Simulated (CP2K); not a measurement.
# r2SCAN/TZV2P-MOLOPT-SCAN-GTH (core potential) run of CClF3 (SMILES FC(F)(F)Cl)

Aim: the energy change on altering one bond length of CClF3 at r2SCAN/TZV2P-MOLOPT-SCAN-GTH (core potential), from 2 runs. 

The results are computed with CP2K 2026.2.

**Experimental background.**

NIST CCCBDB quotes, for the gas: dipole moment 0.5 D.

The results are compared with them further down.

## Step 1: The system as given

CClF3: 5 atoms, total charge 0, spin state singlet. As SMILES, `FC(F)(F)Cl`. The coordinates come from a PBE0-D4/def2-TZVP relaxation.

Bond lengths: F1–C2 1.322 Å, C2–F3 1.322 Å, C2–F4 1.322 Å, C2–Cl5 1.756 Å. Angles: F1–C2–F3 108.7°, F1–C2–F4 108.7°, F1–C2–Cl5 110.2°, F3–C2–F4 108.7°, F3–C2–Cl5 110.2°, F4–C2–Cl5 110.2°.

## Step 2: A single-point energy at r2SCAN/TZV2P-MOLOPT-SCAN-GTH (core potential)

File run.inp:

```
&global
    project run
    run_type ENERGY
    print_level MEDIUM
&end global
&force_eval
    method QS
    &dft
        basis_set_file_name BASIS_MOLOPT_UZH
        potential_file_name POTENTIAL_UZH
        ! Quickstep
        &qs
            method GPW
            eps_default 1.0E-10
        &end qs
        &mgrid
            cutoff 550
            rel_cutoff 50
            ngrids 4
        &end mgrid
        ! cluster boundary conditions
        &poisson
            periodic NONE
            poisson_solver MULTIPOLE
        &end poisson
        ! self-consistent field
        &scf
            scf_guess ATOMIC
            eps_scf 1.0E-06
            max_scf 30
            &ot
                minimizer DIIS
                preconditioner FULL_ALL
            &end ot
            &outer_scf
                eps_scf 1.0E-06
                max_scf 10
            &end outer_scf
        &end scf
        &xc
            &xc_functional
                &mgga_x_r2scan
                &end mgga_x_r2scan
                &mgga_c_r2scan
                &end mgga_c_r2scan
            &end xc_functional
        &end xc
        ! extra output
        &print
            &moments
                periodic F
                reference COM
                max_moment 1
            &end moments
            &mo_cubes
                nlumo 1
                nhomo -1
                write_cube F
            &end mo_cubes
            &hirshfeld OFF
            &end hirshfeld
        &end print
    &end dft
    &subsys
        ! vacuum box
        &cell
            abc 9.1 9.5 9.1
            periodic NONE
        &end cell
        &coord
            F      0.213700     0.019100     1.326100
            C     -0.002200    -0.082500     0.026100
            F     -1.249600    -0.474600    -0.167100
            F      0.811700    -0.999000    -0.468500
            Cl     0.276300     1.463300    -0.758000
        &end coord
        &topology
            &center_coordinates
            &end center_coordinates
        &end topology
        &kind F
            basis_set TZV2P-MOLOPT-SCAN-GTH-q7
            potential GTH-SCAN-q7
        &end kind
        &kind C
            basis_set TZV2P-MOLOPT-SCAN-GTH-q4
            potential GTH-SCAN-q4
        &end kind
        &kind Cl
            basis_set TZV2P-MOLOPT-SCAN-GTH-q7
            potential GTH-SCAN-q7
        &end kind
    &end subsys
&end force_eval
```

Command:

```console
$ OMP_NUM_THREADS=1 cp2k.psmp -i run.inp -o run.out
```

Standard output:

```text
CP2K| version string:                                       CP2K version 2026.2
[...]
 GLOBAL| Method name                                                        CP2K
[...]
 GLOBAL| Run type                                                         ENERGY
[...]
 DFT| Spin restricted Kohn-Sham (RKS) calculation                            RKS
 DFT| Multiplicity                                                             1
[...]
 DFT| Charge                                                                   0
[...]
 FUNCTIONAL| MGGA_X_R2SCAN:
[...]
 FUNCTIONAL| MGGA_C_R2SCAN:
[...]
 QS| Method:                                                                 GPW
[...]
 QS| Density cutoff [a.u.]:                                                275.0
[...]
 QS| Relative density cutoff [a.u.]:                                        25.0
[...]
                             - Atoms:                                          5
[...]
                             - Spherical basis functions:                    145
[...]
 Number of electrons:                                                         32
[...]
     1 OT DIIS     0.15E+00    2.3     0.12526656       -90.6372972570 -9.06E+01
[...]
     2 OT DIIS     0.15E+00    2.6     0.00000051       -93.3143881030  4.69E-10
  *** SCF run converged in     2 steps ***
[...]
  Overlap energy of the core charge distribution:               0.00000001310117
  Self energy of the core charge distribution:               -241.90728612101017
  Core Hamiltonian energy:                                     66.27550430535638
  Hartree energy:                                             100.95734790669016
  Exchange-correlation energy:                                -18.63995420710205
  Total energy:                                               -93.31438810296453
[...]
                     Mulliken Population Analysis
 #  Atom  Element  Kind  Atomic population                           Net charge
       1     F        1          7.160790                             -0.160790
       2     C        2          3.317929                              0.682071
       3     F        1          7.161305                             -0.161305
       4     F        1          7.161965                             -0.161965
       5     Cl       3          7.198012                             -0.198012
 # Total charge                             32.000000                  0.000000
[...]
  Dipole moment [Debye]
    X=  0.4054108E-01 Y=  0.2333249E+00 Z= -0.1136766E+00  Total=      0.2626908
[...]
 WARNING : did not converge in ot_eigensolver
 number of iterations          299  exceeded maximum
 current gradient / target gradient   4.6000754558067923E-004  /    1.0000000000000001E-005
[...]
 HOMO - LUMO gap [eV] :    8.006205
 ENERGY| Total FORCE_EVAL ( QS ) energy [hartree]            -93.314388102964529
[...]
```

Wall time 90 s (1 thread of Arm Neoverse V1, shared host); peak memory 1 GiB.

## Step 3: The distorted shape, same level

File mol.inp:

```
&GLOBAL
  PROJECT_NAME mol
  RUN_TYPE ENERGY
  PRINT_LEVEL MEDIUM
&END GLOBAL

&FORCE_EVAL
  METHOD QS
  &DFT
    BASIS_SET_FILE_NAME BASIS_MOLOPT_UZH
    POTENTIAL_FILE_NAME POTENTIAL_UZH
    &QS
      METHOD GPW
      EPS_DEFAULT 1.0E-10
    &END QS
    &MGRID
      CUTOFF 550
      REL_CUTOFF 50
      NGRIDS 4
    &END MGRID
    &POISSON
      PERIODIC NONE
      POISSON_SOLVER MULTIPOLE
    &END POISSON
    &SCF
      SCF_GUESS ATOMIC
      EPS_SCF 1.0E-06
      MAX_SCF 40
      &OT
        MINIMIZER DIIS
        PRECONDITIONER FULL_SINGLE_INVERSE
      &END OT
      &OUTER_SCF
        EPS_SCF 1.0E-06
        MAX_SCF 8
      &END OUTER_SCF
    &END SCF
    &XC
      &XC_FUNCTIONAL
        &MGGA_X_R2SCAN
        &END MGGA_X_R2SCAN
        &MGGA_C_R2SCAN
        &END MGGA_C_R2SCAN
      &END XC_FUNCTIONAL
    &END XC
    &PRINT
      &MOMENTS
        PERIODIC F
        REFERENCE COM
        MAX_MOMENT 1
      &END MOMENTS
      &MO_CUBES
        NLUMO 1
        NHOMO -1
        WRITE_CUBE F
      &END MO_CUBES
      &HIRSHFELD OFF
      &END HIRSHFELD
    &END PRINT
  &END DFT
  &SUBSYS
    &CELL
      ABC 9.1 10.7 9.7
      PERIODIC NONE
    &END CELL
    &COORD
      F      4.982650     4.518651     6.205680
      C      4.766750     4.417051     4.905680
      F      3.519350     4.024951     4.712480
      F      5.580650     3.500551     4.411080
      Cl     5.268042     7.199449     3.494320
    &END COORD
    &KIND F
      BASIS_SET TZV2P-MOLOPT-SCAN-GTH-q7
      POTENTIAL GTH-SCAN-q7
    &END KIND
    &KIND C
      BASIS_SET TZV2P-MOLOPT-SCAN-GTH-q4
      POTENTIAL GTH-SCAN-q4
    &END KIND
    &KIND Cl
      BASIS_SET TZV2P-MOLOPT-SCAN-GTH-q7
      POTENTIAL GTH-SCAN-q7
    &END KIND
  &END SUBSYS
&END FORCE_EVAL
```

Command:

```console
$ OMP_NUM_THREADS=1 cp2k.psmp -i mol.inp -o mol.out
```

Standard output:

```text
CP2K| version string:                                       CP2K version 2026.2
[...]
 GLOBAL| Method name                                                        CP2K
[...]
 GLOBAL| Run type                                                         ENERGY
[...]
 DFT| Spin restricted Kohn-Sham (RKS) calculation                            RKS
 DFT| Multiplicity                                                             1
[...]
 DFT| Charge                                                                   0
[...]
 FUNCTIONAL| MGGA_X_R2SCAN:
[...]
 FUNCTIONAL| MGGA_C_R2SCAN:
[...]
 QS| Method:                                                                 GPW
[...]
 QS| Density cutoff [a.u.]:                                                275.0
[...]
 QS| Relative density cutoff [a.u.]:                                        25.0
[...]
                             - Atoms:                                          5
[...]
                             - Spherical basis functions:                    145
[...]
 Number of electrons:                                                         32
[...]
     1 OT DIIS     0.80E-01    2.7     0.12020612       -90.5259931321 -9.05E+01
[...]
     5 OT DIIS     0.80E-01    3.2     0.00000086       -93.1784053636  1.61E-09
  *** SCF run converged in     5 steps ***
[...]
  Overlap energy of the core charge distribution:               0.00000001085209
  Self energy of the core charge distribution:               -241.90728612101017
  Core Hamiltonian energy:                                     65.75017417389658
  Hartree energy:                                             101.38576043520169
  Exchange-correlation energy:                                -18.40705386252544
  Total energy:                                               -93.17840536358527
[...]
                     Mulliken Population Analysis
 #  Atom  Element  Kind  Atomic population                           Net charge
       1     F        1          7.083603                             -0.083603
       2     C        2          3.486241                              0.513759
       3     F        1          7.084362                             -0.084362
       4     F        1          7.085687                             -0.085687
       5     Cl       3          7.260107                             -0.260107
 # Total charge                             32.000000                 -0.000000
[...]
  Dipole moment [Debye]
    X= -0.5920289E+00 Y= -0.3237108E+01 Z=  0.1650135E+01  Total=      3.6813460
[...]
 HOMO - LUMO gap [eV] :    0.449476
 ENERGY| Total FORCE_EVAL ( QS ) energy [hartree]            -93.178405363585270
[...]
```

Wall time 2.4 min (1 thread of Arm Neoverse V1, shared host); peak memory 1.3 GiB.

## Step 4: Summary of results

At r2SCAN/TZV2P-MOLOPT-SCAN-GTH (core potential):

| quantity | value |
| --- | --- |
| first shape: total energy | -93.31439 Eh |
| first shape: dipole moment | 0.26 D |
| first shape: HOMO energy | -8.84 eV |
| first shape: LUMO energy | -0.83 eV |
| first shape: HOMO–LUMO gap | 8.01 eV |
| distorted shape: total energy | -93.17841 Eh |
| distorted shape: dipole moment | 3.68 D |
| distorted shape: HOMO energy | -7.30 eV |
| distorted shape: LUMO energy | -6.85 eV |
| distorted shape: HOMO–LUMO gap | 0.45 eV |
| energy change with the C2–Cl5 bond stretched from 1.756 to 3.160 Å | 3.700 eV |

In words: One bond (distorted shape) is far stretched, which a spin-restricted single reference describes badly; a broken-symmetry solution may lie lower. With the C2–Cl5 bond stretched from 1.756 to 3.160 Å the energy rises by 3.70 eV (357 kJ/mol). The first shape isn't relaxed at this level, so the change isn't measured from a minimum. A restricted reference can't describe the breaking bond well at this length. Experiment gives 0.50 D for the dipole moment (NIST CCCBDB), so the computed value is 0.24 D (47 %) too low.
